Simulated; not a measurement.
## Os, first-principles data

Os (hcp (Mg type), P6_3/mmc), a = b = 2.738 Å, c = 4.319 Å, α = β = 90.00°, γ = 120.00°.

Space group P6_3/mmc (No. 194), hcp (Mg type); conventional cell a = 2.738 Å, b = 2.738 Å, c = 4.319 Å, α = 90.00°, β = 90.00°, γ = 120.00°.

Method: r²SCAN in a plane-wave PAW code. Structure relaxed to zero pressure with the same functional. Other levels are named where they apply.

Cell and energy:

```
Property              Result
---------------  -----------
Volume per atom     14.02 Å³
Density          22.53 g/cm³
```

Electronic structure:

```
Quantity                                                                     Value
------------------------------------  --------------------------------------------
Electronic character                                             metallic (no gap)
Density of states at the Fermi level  0.57 states/eV per atom (mean over ±0.08 eV)
```

Measured values beside these (the calculation is for a static lattice, so differences also hold thermal and zero-point effects unless the basis says static lattice):

```tsv
quantity	measured	r²SCAN	basis and source
V (Å³/atom)	13.85	14.02	static lattice; 0 K; as given in K. Lejaeghere, V. Van Speybroeck, G. Van Oost et al., Critical reviews in solid state and materials sciences (2013), arXiv:1204.2733
```

The cell was relaxed with r²SCAN under the symmetry of its start. The run is not spin-polarised. Axis ratios of metals converge slowly with the k-mesh, so a and c are less sure than the volume. Scalar-relativistic: spin–orbit coupling is off unless named, which matters more the heavier the elements.

Potentials: the earlier of the program's two PAW sets. The files were generated under PBE; for other functionals the program regenerates the frozen cores, and for LDA and PBEsol the local potential too.
